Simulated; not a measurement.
## Property card for Cs

Cs:
```yaml
crystal:
  lattice:
    - [-2.87936, 2.87936, 2.87936]
    - [2.87936, -2.87936, 2.87936]
    - [2.87936, 2.87936, -2.87936]
  atoms:
    - { symbol: Cs, position: [0.00000, 0.00000, 0.00000] }
```

Space group Im-3m (No. 229), bcc (W type); conventional cell a = 5.7587 Å, b = 5.7587 Å, c = 5.7587 Å, α = 90.00°, β = 90.00°, γ = 90.00°.

Method: plane-wave PAW LDA. Structure relaxed to zero pressure with the same functional. Other levels are named where they apply.

### Cell and energy

- Volume per atom = 95.49 Å³
- Density = 2.31 g/cm³

### Electronic structure

Electronic character: metallic (no gap)
Density of states at the Fermi level: 1.4 states/eV per atom (mean over ±0.08 eV)

### Mechanics

- Elastic constants (relaxed ions, GPa) = C11 = 2.8, C12 = 2.3, C44 = 1.9
- Mechanical stability = stable (all eigenvalues of C positive)
- Hill bulk and shear moduli = 2.5 and 0.9 GPa
- Young's modulus = 2.4 GPa
- Poisson's ratio = 0.34
- Debye temperature from the elastic constants = 45.6 K

### Phonons

* **Dynamical stability on the path**: stable (no imaginary branch)
* **Zero-point energy**: 4.7 meV/atom
* **Vibrational entropy at 300 K**: 79.6 J/(K·mol of atoms)

Measured values beside these (the calculation is for a static lattice, so differences also hold thermal and zero-point effects unless the basis says static lattice):

```tsv
quantity	measured	LDA	basis and source
a (Å)	6.039	5.759	static lattice; 0 K; as given in Gábor I. Csonka, John P. Perdew, Adrienn Ruzsinszky et al., Physical Review B (2009), arXiv:0903.4037
C11 (GPa)	2.6	2.8	temperature not stated; as given in arXiv:1601.06701
C12 (GPa)	2.2	2.3	temperature not stated; as given in arXiv:1601.06701
C44 (GPa)	1.6	1.9	temperature not stated; as given in arXiv:1601.06701
```

Symmetry was held in the LDA relaxation. The volume lies 13 % below the measured one (static lattice; 0 K; as given in Gábor I. Csonka, John P. Perdew, Adrienn Ruzsinszky et al., Physical Review B (2009), arXiv:0903.4037). As this level gives no gap, shear constants depend on the k-mesh and smearing (Fermi–Dirac, 0.1 eV here). As this level gives no gap, phonon frequencies hold no LO–TO term and depend on the k-mesh and smearing (Fermi–Dirac, 0.1 eV here). Scalar-relativistic: spin–orbit coupling is off unless named, which matters more the heavier the elements.

Potentials: the earlier of the program's two PAW sets. The files were generated under PBE; for other functionals the program regenerates the frozen cores, and for LDA and PBEsol the local potential too.
